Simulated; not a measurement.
# BH₂− (singlet): B3LYP, r2SCANh over a scan of the distance B1–H2, aug-cc-pVDZ

How well do these functionals follow the top wave-function level for BH₂− (singlet) over a scan of the distance B1–H2?

The runs use an electronic-structure code, Gaussian basis; aug-cc-pVDZ, all electrons in the functionals.

Plan: B3LYP, r2SCANh, at 0.995 Å; 1.096 Å; 1.247 Å; 1.365 Å; 1.547 Å; 1.719 Å; 1.978 Å; 2.307 Å; 2.744 Å; 3.451 Å; 4.241 Å.

### Step 1. The geometry

The geometry derives from a PBE0/def2-TZVPD stationary point (not a proven minimum). One bond is set to the value named and the two fragments are kept rigid.

3 atoms, charge -1, spin multiplicity 1.

Atoms are counted from 1 here; the program's logs count them from 0.

Bond lengths: B1–H2 1.247 Å, B1–H3 1.247 Å. Angles: H2–B1–H3 102.0°.

No dispersion term is added. B3LYP takes the VWN-RPA correlation.

The geometry shown and the zero of energy belong to the point 1.247 Å. The yardstick, FCI, and other wave-function levels (R restricted, U unrestricted, valence and pair active spaces) come from earlier runs.

### Step 2. B3LYP, 0.995 Å

Contents of in.yaml:

```yaml
crystal:
  periodic: [false, false, false]
  atoms:
    - {symbol: B, position_ang: [0.000000, -0.110898, -0.015395]}
    - {symbol: H, position_ang: [0.000000, 0.515391, -0.788561]}
    - {symbol: H, position_ang: [0.000000, 0.674084, 0.953681]}
basis:
  gaussian: {orbitals: aug-cc-pVDZ}
total_charge: -1
magnetization: {spin_polarized: true, initial_magnetization: 0}
hamiltonian: {xc: {name: B3LYP}}
```

Command:

```sh
dft run in.yaml --threads 1 --pin off --events-out ev --progress --plain --max-ram 4096MiB --backend cpu
```

The log of the run:

```text
Functional definition: B3LYP
  name "B3LYP"
  cite "Stephens, Devlin, Chabalowski & Frisch, J. Phys. Chem. 98, 11623 (1994) doi:10.1021/j100096a001"
  cite "Becke, Phys. Rev. A 38, 3098 (1988) doi:10.1103/PhysRevA.38.3098"
  cite "Lee, Yang & Parr, Phys. Rev. B 37, 785 (1988) doi:10.1103/PhysRevB.37.785"
  cite "Vosko, Wilk & Nusair, Can. J. Phys. 58, 1200 (1980) doi:10.1139/p80-159"
  parameter a0 = 0.2
  parameter ax = 0.72
  parameter ac = 0.81
  exchange = (1 - a0 - ax)*slater_x + ax*b88_x + a0*exact_x
  correlation = (1 - ac)*vwn_rpa_c + ac*lyp_c
329 factors; their error is unknown
mean field evaluation 1: about -704.8137 eV, gradient 5.6e0 eV
mean field evaluation 2: about -704.2912 eV, gradient 8.6e0 eV
mean field evaluation 4: about -705.1439 eV, gradient 9.9e-2 eV
mean field evaluation 8: about -705.1330 eV, gradient 6.7e-4 eV
mean field evaluation 16: about -705.1616 eV, gradient 3.6e-1 eV
mean field evaluation 32: about -705.1330 eV, gradient 1.1e-5 eV
mean field evaluation 64: about -705.0283 eV, gradient 2.7e0 eV
mean field -705.18405803 eV, -25.9150361416 hartree, gradient 2.1e-5 eV, S^2 0.425503; 8 other end points of the search recorded, 0 dependent functions left out
reference -705.18423382 eV, -25.9150426019 hartree; 4, 4 occupied and 37, 37 virtual orbitals, 329 factors
Total energy: -705.18423382 eV, -25.9150426019 hartree
```

Wall time 1.8 s (1 thread of AMD EPYC 7R13, shared host).

From the report: ⟨S²⟩ of the determinant 0.426 (pure singlet: 0.00).

### Step 3. B3LYP, 1.096 Å

Contents of in.yaml:

```yaml
crystal:
  periodic: [false, false, false]
  atoms:
    - {symbol: B, position_ang: [0.000000, -0.115894, -0.009227]}
    - {symbol: H, position_ang: [0.000000, 0.573969, -0.860876]}
    - {symbol: H, position_ang: [0.000000, 0.669088, 0.959849]}
basis:
  gaussian: {orbitals: aug-cc-pVDZ}
total_charge: -1
magnetization: {spin_polarized: true, initial_magnetization: 0}
hamiltonian: {xc: {name: B3LYP}}
```

Same command.

The log of the run, cut to the lines that bear on the results:

```text
Functional definition: B3LYP
  name "B3LYP"
  cite "Stephens, Devlin, Chabalowski & Frisch, J. Phys. Chem. 98, 11623 (1994) doi:10.1021/j100096a001"
  cite "Becke, Phys. Rev. A 38, 3098 (1988) doi:10.1103/PhysRevA.38.3098"
  cite "Lee, Yang & Parr, Phys. Rev. B 37, 785 (1988) doi:10.1103/PhysRevB.37.785"
  cite "Vosko, Wilk & Nusair, Can. J. Phys. 58, 1200 (1980) doi:10.1139/p80-159"
[...]
329 factors; their error is unknown
[...]
mean field -705.82364002 eV, -25.9385403463 hartree, gradient 2.2e-5 eV, S^2 0.399426; 5 other end points of the search recorded, 0 dependent functions left out
reference -705.82381849 eV, -25.9385469050 hartree; 4, 4 occupied and 37, 37 virtual orbitals, 329 factors
Total energy: -705.82381849 eV, -25.9385469050 hartree
```

Run time: 1.2 s. Hardware: 1 thread of AMD EPYC 7R13, shared host.

From the report: ⟨S²⟩ of the determinant 0.399 (pure singlet: 0.00).

### Step 4. B3LYP, 1.247 Å

Contents of in.yaml:

```yaml
crystal:
  periodic: [false, false, false]
  atoms:
    - {symbol: B, position_ang: [0.000000, -0.123368, 0.000000]}
    - {symbol: H, position_ang: [0.000000, 0.661614, -0.969076]}
    - {symbol: H, position_ang: [0.000000, 0.661614, 0.969076]}
basis:
  gaussian: {orbitals: aug-cc-pVDZ}
total_charge: -1
magnetization: {spin_polarized: true, initial_magnetization: 0}
hamiltonian: {xc: {name: B3LYP}}
```

Launched as before.

The log of the run, cut to the lines that bear on the results:

```text
Functional definition: B3LYP
  name "B3LYP"
  cite "Stephens, Devlin, Chabalowski & Frisch, J. Phys. Chem. 98, 11623 (1994) doi:10.1021/j100096a001"
  cite "Becke, Phys. Rev. A 38, 3098 (1988) doi:10.1103/PhysRevA.38.3098"
  cite "Lee, Yang & Parr, Phys. Rev. B 37, 785 (1988) doi:10.1103/PhysRevB.37.785"
  cite "Vosko, Wilk & Nusair, Can. J. Phys. 58, 1200 (1980) doi:10.1139/p80-159"
[...]
329 factors; their error is unknown
[...]
mean field -706.09313376 eV, -25.9484440585 hartree, gradient 2.1e-5 eV, S^2 0.357319; 5 other end points of the search recorded, 0 dependent functions left out
reference -706.09331329 eV, -25.9484506563 hartree; 4, 4 occupied and 37, 37 virtual orbitals, 329 factors
Total energy: -706.09331329 eV, -25.9484506563 hartree
```

It took 1.1 s on 1 thread of AMD EPYC 7R13, shared host.

From the report: ⟨S²⟩ of the determinant 0.357 (pure singlet: 0.00).

### Step 5. B3LYP, 1.365 Å

Contents of in.yaml:

```yaml
crystal:
  periodic: [false, false, false]
  atoms:
    - {symbol: B, position_ang: [0.000000, -0.129199, 0.007198]}
    - {symbol: H, position_ang: [0.000000, 0.729982, -1.053478]}
    - {symbol: H, position_ang: [0.000000, 0.655783, 0.976274]}
basis:
  gaussian: {orbitals: aug-cc-pVDZ}
total_charge: -1
magnetization: {spin_polarized: true, initial_magnetization: 0}
hamiltonian: {xc: {name: B3LYP}}
```

The command is unchanged.

The log of the run, cut to the lines that bear on the results:

```text
Functional definition: B3LYP
  name "B3LYP"
  cite "Stephens, Devlin, Chabalowski & Frisch, J. Phys. Chem. 98, 11623 (1994) doi:10.1021/j100096a001"
  cite "Becke, Phys. Rev. A 38, 3098 (1988) doi:10.1103/PhysRevA.38.3098"
  cite "Lee, Yang & Parr, Phys. Rev. B 37, 785 (1988) doi:10.1103/PhysRevB.37.785"
  cite "Vosko, Wilk & Nusair, Can. J. Phys. 58, 1200 (1980) doi:10.1139/p80-159"
[...]
329 factors; their error is unknown
[...]
mean field -706.00292972 eV, -25.9451291214 hartree, gradient 2.0e-5 eV, S^2 0.324431; 5 other end points of the search recorded, 0 dependent functions left out
reference -706.00311049 eV, -25.9451357644 hartree; 4, 4 occupied and 37, 37 virtual orbitals, 329 factors
Total energy: -706.00311049 eV, -25.9451357644 hartree
```

Run time: 1.1 s. Hardware: 1 thread of AMD EPYC 7R13, shared host.

From the report: ⟨S²⟩ of the determinant 0.324 (pure singlet: 0.00).

From 1.247 Å: +0.090 eV.

### Step 6. B3LYP, 1.547 Å

Contents of in.yaml:

```yaml
crystal:
  periodic: [false, false, false]
  atoms:
    - {symbol: B, position_ang: [0.000000, -0.138201, 0.018311]}
    - {symbol: H, position_ang: [0.000000, 0.835537, -1.183788]}
    - {symbol: H, position_ang: [0.000000, 0.646781, 0.987387]}
basis:
  gaussian: {orbitals: aug-cc-pVDZ}
total_charge: -1
magnetization: {spin_polarized: true, initial_magnetization: 0}
hamiltonian: {xc: {name: B3LYP}}
```

Launched as before.

The log of the run, cut to the lines that bear on the results:

```text
Functional definition: B3LYP
  name "B3LYP"
  cite "Stephens, Devlin, Chabalowski & Frisch, J. Phys. Chem. 98, 11623 (1994) doi:10.1021/j100096a001"
  cite "Becke, Phys. Rev. A 38, 3098 (1988) doi:10.1103/PhysRevA.38.3098"
  cite "Lee, Yang & Parr, Phys. Rev. B 37, 785 (1988) doi:10.1103/PhysRevB.37.785"
  cite "Vosko, Wilk & Nusair, Can. J. Phys. 58, 1200 (1980) doi:10.1139/p80-159"
[...]
329 factors; their error is unknown
[...]
mean field -705.65153410 eV, -25.9322155704 hartree, gradient 1.5e-5 eV, S^2 0.276630; 5 other end points of the search recorded, 0 dependent functions left out
reference -705.65171712 eV, -25.9322222963 hartree; 4, 4 occupied and 37, 37 virtual orbitals, 329 factors
Total energy: -705.65171712 eV, -25.9322222963 hartree
```

Run time: 1.1 s. Hardware: 1 thread of AMD EPYC 7R13, shared host.

From the report: ⟨S²⟩ of the determinant 0.277 (pure singlet: 0.00).

From 1.247 Å: +0.442 eV.

### Step 7. B3LYP, 1.719 Å

Contents of in.yaml:

```yaml
crystal:
  periodic: [false, false, false]
  atoms:
    - {symbol: B, position_ang: [0.000000, -0.146708, 0.028814]}
    - {symbol: H, position_ang: [0.000000, 0.935293, -1.306939]}
    - {symbol: H, position_ang: [0.000000, 0.638274, 0.997890]}
basis:
  gaussian: {orbitals: aug-cc-pVDZ}
total_charge: -1
magnetization: {spin_polarized: true, initial_magnetization: 0}
hamiltonian: {xc: {name: B3LYP}}
```

Same command.

The log of the run, cut to the lines that bear on the results:

```text
Functional definition: B3LYP
  name "B3LYP"
  cite "Stephens, Devlin, Chabalowski & Frisch, J. Phys. Chem. 98, 11623 (1994) doi:10.1021/j100096a001"
  cite "Becke, Phys. Rev. A 38, 3098 (1988) doi:10.1103/PhysRevA.38.3098"
  cite "Lee, Yang & Parr, Phys. Rev. B 37, 785 (1988) doi:10.1103/PhysRevB.37.785"
  cite "Vosko, Wilk & Nusair, Can. J. Phys. 58, 1200 (1980) doi:10.1139/p80-159"
[...]
329 factors; their error is unknown
[...]
mean field -705.25539060 eV, -25.9176575651 hartree, gradient 1.1e-5 eV, S^2 0.236498; 4 other end points of the search recorded, 0 dependent functions left out
reference -705.25557536 eV, -25.9176643550 hartree; 4, 4 occupied and 37, 37 virtual orbitals, 329 factors
Total energy: -705.25557536 eV, -25.9176643550 hartree
```

Wall time 1.1 s (1 thread of AMD EPYC 7R13, shared host).

From the report: ⟨S²⟩ of the determinant 0.236 (pure singlet: 0.00).

From 1.247 Å: +0.838 eV.

### Step 8. B3LYP, 1.978 Å

Contents of in.yaml:

```yaml
crystal:
  periodic: [false, false, false]
  atoms:
    - {symbol: B, position_ang: [0.000000, -0.159519, 0.044628]}
    - {symbol: H, position_ang: [0.000000, 1.085507, -1.492380]}
    - {symbol: H, position_ang: [0.000000, 0.625463, 1.013704]}
basis:
  gaussian: {orbitals: aug-cc-pVDZ}
total_charge: -1
magnetization: {spin_polarized: true, initial_magnetization: 0}
hamiltonian: {xc: {name: B3LYP}}
```

The command is unchanged.

The log of the run, cut to the lines that bear on the results:

```text
Functional definition: B3LYP
  name "B3LYP"
  cite "Stephens, Devlin, Chabalowski & Frisch, J. Phys. Chem. 98, 11623 (1994) doi:10.1021/j100096a001"
  cite "Becke, Phys. Rev. A 38, 3098 (1988) doi:10.1103/PhysRevA.38.3098"
  cite "Lee, Yang & Parr, Phys. Rev. B 37, 785 (1988) doi:10.1103/PhysRevB.37.785"
  cite "Vosko, Wilk & Nusair, Can. J. Phys. 58, 1200 (1980) doi:10.1139/p80-159"
[...]
329 factors; their error is unknown
[...]
mean field -704.70899771 eV, -25.8975779969 hartree, gradient 2.2e-5 eV, S^2 0.186064; 4 other end points of the search recorded, 0 dependent functions left out
reference -704.70918822 eV, -25.8975849980 hartree; 4, 4 occupied and 37, 37 virtual orbitals, 329 factors
Total energy: -704.70918822 eV, -25.8975849980 hartree
```

Run time: 1.3 s. Hardware: 1 thread of AMD EPYC 7R13, shared host.

From the report: ⟨S²⟩ of the determinant 0.186 (pure singlet: 0.00).

From 1.247 Å: +1.384 eV.

### Step 9. B3LYP, 2.307 Å

Contents of in.yaml:

```yaml
crystal:
  periodic: [false, false, false]
  atoms:
    - {symbol: B, position_ang: [0.000000, -0.175791, 0.064717]}
    - {symbol: H, position_ang: [0.000000, 1.276319, -1.727941]}
    - {symbol: H, position_ang: [0.000000, 0.609191, 1.033793]}
basis:
  gaussian: {orbitals: aug-cc-pVDZ}
total_charge: -1
magnetization: {spin_polarized: true, initial_magnetization: 0}
hamiltonian: {xc: {name: B3LYP}}
```

Launched as before.

The log of the run, cut to the lines that bear on the results:

```text
Functional definition: B3LYP
  name "B3LYP"
  cite "Stephens, Devlin, Chabalowski & Frisch, J. Phys. Chem. 98, 11623 (1994) doi:10.1021/j100096a001"
  cite "Becke, Phys. Rev. A 38, 3098 (1988) doi:10.1103/PhysRevA.38.3098"
  cite "Lee, Yang & Parr, Phys. Rev. B 37, 785 (1988) doi:10.1103/PhysRevB.37.785"
  cite "Vosko, Wilk & Nusair, Can. J. Phys. 58, 1200 (1980) doi:10.1139/p80-159"
[...]
329 factors; their error is unknown
[...]
mean field -704.18278732 eV, -25.8782401218 hartree, gradient 2.0e-5 eV, S^2 0.137488; 5 other end points of the search recorded, 0 dependent functions left out
reference -704.18298603 eV, -25.8782474244 hartree; 4, 4 occupied and 37, 37 virtual orbitals, 329 factors
Total energy: -704.18298603 eV, -25.8782474244 hartree
```

Wall time 1.3 s (1 thread of AMD EPYC 7R13, shared host).

From the report: ⟨S²⟩ of the determinant 0.137 (pure singlet: 0.00).

From 1.247 Å: +1.910 eV.

### Step 10. B3LYP, 2.744 Å

Contents of in.yaml:

```yaml
crystal:
  periodic: [false, false, false]
  atoms:
    - {symbol: B, position_ang: [0.000000, -0.197406, 0.091401]}
    - {symbol: H, position_ang: [0.000000, 1.529768, -2.040829]}
    - {symbol: H, position_ang: [0.000000, 0.587576, 1.060477]}
basis:
  gaussian: {orbitals: aug-cc-pVDZ}
total_charge: -1
magnetization: {spin_polarized: true, initial_magnetization: 0}
hamiltonian: {xc: {name: B3LYP}}
```

Launched as before.

The log of the run, cut to the lines that bear on the results:

```text
Functional definition: B3LYP
  name "B3LYP"
  cite "Stephens, Devlin, Chabalowski & Frisch, J. Phys. Chem. 98, 11623 (1994) doi:10.1021/j100096a001"
  cite "Becke, Phys. Rev. A 38, 3098 (1988) doi:10.1103/PhysRevA.38.3098"
  cite "Lee, Yang & Parr, Phys. Rev. B 37, 785 (1988) doi:10.1103/PhysRevB.37.785"
  cite "Vosko, Wilk & Nusair, Can. J. Phys. 58, 1200 (1980) doi:10.1139/p80-159"
[...]
329 factors; their error is unknown
[...]
mean field -703.73192185 eV, -25.8616711215 hartree, gradient 1.4e-5 eV, S^2 0.094071; 6 other end points of the search recorded, 0 dependent functions left out
reference -703.73212649 eV, -25.8616786418 hartree; 4, 4 occupied and 37, 37 virtual orbitals, 329 factors
Total energy: -703.73212649 eV, -25.8616786418 hartree
```

Run time: 1.5 s. Hardware: 1 thread of AMD EPYC 7R13, shared host.

From the report: ⟨S²⟩ of the determinant 0.094 (pure singlet: 0.00).

From 1.247 Å: +2.361 eV.

### Step 11. B3LYP, 3.451 Å

Contents of in.yaml:

```yaml
crystal:
  periodic: [false, false, false]
  atoms:
    - {symbol: B, position_ang: [0.000000, -0.232375, 0.134571]}
    - {symbol: H, position_ang: [0.000000, 1.939810, -2.547035]}
    - {symbol: H, position_ang: [0.000000, 0.552607, 1.103647]}
basis:
  gaussian: {orbitals: aug-cc-pVDZ}
total_charge: -1
magnetization: {spin_polarized: true, initial_magnetization: 0}
hamiltonian: {xc: {name: B3LYP}}
```

Same command.

The log of the run, cut to the lines that bear on the results:

```text
Functional definition: B3LYP
  name "B3LYP"
  cite "Stephens, Devlin, Chabalowski & Frisch, J. Phys. Chem. 98, 11623 (1994) doi:10.1021/j100096a001"
  cite "Becke, Phys. Rev. A 38, 3098 (1988) doi:10.1103/PhysRevA.38.3098"
  cite "Lee, Yang & Parr, Phys. Rev. B 37, 785 (1988) doi:10.1103/PhysRevB.37.785"
  cite "Vosko, Wilk & Nusair, Can. J. Phys. 58, 1200 (1980) doi:10.1139/p80-159"
[...]
329 factors; their error is unknown
[...]
mean field -703.38107808 eV, -25.8487778506 hartree, gradient 4.6e-6 eV, S^2 0.221134; 9 other end points of the search recorded, 0 dependent functions left out
reference -703.38129239 eV, -25.8487857264 hartree; 4, 4 occupied and 37, 37 virtual orbitals, 329 factors
Total energy: -703.38129239 eV, -25.8487857264 hartree
```

It took 2 s on 1 thread of AMD EPYC 7R13, shared host.

From the report: ⟨S²⟩ of the determinant 0.221 (pure singlet: 0.00).

From 1.247 Å: +2.712 eV.

### Step 12. B3LYP, 4.241 Å

Contents of in.yaml:

```yaml
crystal:
  periodic: [false, false, false]
  atoms:
    - {symbol: B, position_ang: [0.000000, -0.271450, 0.182809]}
    - {symbol: H, position_ang: [0.000000, 2.397991, -3.112668]}
    - {symbol: H, position_ang: [0.000000, 0.513532, 1.151885]}
basis:
  gaussian: {orbitals: aug-cc-pVDZ}
total_charge: -1
magnetization: {spin_polarized: true, initial_magnetization: 0}
hamiltonian: {xc: {name: B3LYP}}
```

The command is unchanged.

The log of the run, cut to the lines that bear on the results:

```text
Functional definition: B3LYP
  name "B3LYP"
  cite "Stephens, Devlin, Chabalowski & Frisch, J. Phys. Chem. 98, 11623 (1994) doi:10.1021/j100096a001"
  cite "Becke, Phys. Rev. A 38, 3098 (1988) doi:10.1103/PhysRevA.38.3098"
  cite "Lee, Yang & Parr, Phys. Rev. B 37, 785 (1988) doi:10.1103/PhysRevB.37.785"
  cite "Vosko, Wilk & Nusair, Can. J. Phys. 58, 1200 (1980) doi:10.1139/p80-159"
[...]
329 factors; their error is unknown
[...]
mean field -703.26153026 eV, -25.8443845492 hartree, gradient 5.4e-6 eV, S^2 0.343150; 10 other end points of the search recorded, 0 dependent functions left out
reference -703.26175800 eV, -25.8443929187 hartree; 4, 4 occupied and 37, 37 virtual orbitals, 329 factors
Total energy: -703.26175800 eV, -25.8443929187 hartree
```

Wall time 2.4 s (1 thread of AMD EPYC 7R13, shared host).

From the report: ⟨S²⟩ of the determinant 0.343 (pure singlet: 0.00).

From 1.247 Å: +2.832 eV.

### Step 13. r2SCANh, 0.995 Å

Contents of in.yaml:

```yaml
crystal:
  periodic: [false, false, false]
  atoms:
    - {symbol: B, position_ang: [0.000000, -0.110898, -0.015395]}
    - {symbol: H, position_ang: [0.000000, 0.515391, -0.788561]}
    - {symbol: H, position_ang: [0.000000, 0.674084, 0.953681]}
basis:
  gaussian: {orbitals: aug-cc-pVDZ}
total_charge: -1
magnetization: {spin_polarized: true, initial_magnetization: 0}
hamiltonian: {xc: {name: r2SCANh}}
```

Same command.

The log of the run, cut to the lines that bear on the results:

```text
Functional definition: r2SCANh
  name "r2SCANh"
  cite "Bursch, Neugebauer, Ehlert & Grimme, J. Chem. Phys. 156, 134105 (2022) doi:10.1063/5.0086040"
  cite "Furness, Kaplan, Ning, Perdew & Sun, J. Phys. Chem. Lett. 11, 8208 (2020) doi:10.1021/acs.jpclett.0c02405"
  cite "Furness, Kaplan, Ning, Perdew & Sun, J. Phys. Chem. Lett. 11, 9248 (2020) doi:10.1021/acs.jpclett.0c03077"
  parent r2scan
[...]
329 factors; their error is unknown
[...]
mean field -704.33945970 eV, -25.8839977257 hartree, gradient 1.3e-5 eV, S^2 0.697594; 8 other end points of the search recorded, 0 dependent functions left out
reference -704.33951095 eV, -25.8839996091 hartree; 4, 4 occupied and 37, 37 virtual orbitals, 329 factors
Total energy: -704.33951095 eV, -25.8839996091 hartree
```

Run time: 2.6 s. Hardware: 1 thread of AMD EPYC 7R13, shared host.

From the report: ⟨S²⟩ of the determinant 0.698 (pure singlet: 0.00). The determinant is far from a pure spin state, so its energy mixes those of several spin states (harmless only where they are near-degenerate, as at dissociation).

### Step 14. r2SCANh, 1.096 Å

Contents of in.yaml:

```yaml
crystal:
  periodic: [false, false, false]
  atoms:
    - {symbol: B, position_ang: [0.000000, -0.115894, -0.009227]}
    - {symbol: H, position_ang: [0.000000, 0.573969, -0.860876]}
    - {symbol: H, position_ang: [0.000000, 0.669088, 0.959849]}
basis:
  gaussian: {orbitals: aug-cc-pVDZ}
total_charge: -1
magnetization: {spin_polarized: true, initial_magnetization: 0}
hamiltonian: {xc: {name: r2SCANh}}
```

Launched as before.

The log of the run, cut to the lines that bear on the results:

```text
Functional definition: r2SCANh
  name "r2SCANh"
  cite "Bursch, Neugebauer, Ehlert & Grimme, J. Chem. Phys. 156, 134105 (2022) doi:10.1063/5.0086040"
  cite "Furness, Kaplan, Ning, Perdew & Sun, J. Phys. Chem. Lett. 11, 8208 (2020) doi:10.1021/acs.jpclett.0c02405"
  cite "Furness, Kaplan, Ning, Perdew & Sun, J. Phys. Chem. Lett. 11, 9248 (2020) doi:10.1021/acs.jpclett.0c03077"
  parent r2scan
[...]
329 factors; their error is unknown
[...]
mean field -704.98744664 eV, -25.9078108063 hartree, gradient 1.9e-5 eV, S^2 0.685106; 6 other end points of the search recorded, 0 dependent functions left out
reference -704.98749836 eV, -25.9078127070 hartree; 4, 4 occupied and 37, 37 virtual orbitals, 329 factors
Total energy: -704.98749836 eV, -25.9078127070 hartree
```

Run time: 2.6 s. Hardware: 1 thread of AMD EPYC 7R13, shared host.

From the report: ⟨S²⟩ of the determinant 0.685 (pure singlet: 0.00). The determinant is far from a pure spin state, so its energy mixes those of several spin states (harmless only where they are near-degenerate, as at dissociation).

### Step 15. r2SCANh, 1.247 Å

Contents of in.yaml:

```yaml
crystal:
  periodic: [false, false, false]
  atoms:
    - {symbol: B, position_ang: [0.000000, -0.123368, 0.000000]}
    - {symbol: H, position_ang: [0.000000, 0.661614, -0.969076]}
    - {symbol: H, position_ang: [0.000000, 0.661614, 0.969076]}
basis:
  gaussian: {orbitals: aug-cc-pVDZ}
total_charge: -1
magnetization: {spin_polarized: true, initial_magnetization: 0}
hamiltonian: {xc: {name: r2SCANh}}
```

Same command.

The log of the run, cut to the lines that bear on the results:

```text
Functional definition: r2SCANh
  name "r2SCANh"
  cite "Bursch, Neugebauer, Ehlert & Grimme, J. Chem. Phys. 156, 134105 (2022) doi:10.1063/5.0086040"
  cite "Furness, Kaplan, Ning, Perdew & Sun, J. Phys. Chem. Lett. 11, 8208 (2020) doi:10.1021/acs.jpclett.0c02405"
  cite "Furness, Kaplan, Ning, Perdew & Sun, J. Phys. Chem. Lett. 11, 9248 (2020) doi:10.1021/acs.jpclett.0c03077"
  parent r2scan
[...]
329 factors; their error is unknown
[...]
mean field -705.25883442 eV, -25.9177841233 hartree, gradient 1.9e-5 eV, S^2 0.662179; 8 other end points of the search recorded, 0 dependent functions left out
reference -705.25888519 eV, -25.9177859890 hartree; 4, 4 occupied and 37, 37 virtual orbitals, 329 factors
Total energy: -705.25888519 eV, -25.9177859890 hartree
```

Run time: 2.6 s. Hardware: 1 thread of AMD EPYC 7R13, shared host.

From the report: ⟨S²⟩ of the determinant 0.662 (pure singlet: 0.00). The determinant is far from a pure spin state, so its energy mixes those of several spin states (harmless only where they are near-degenerate, as at dissociation).

(Part 1 of 2 ends here.)
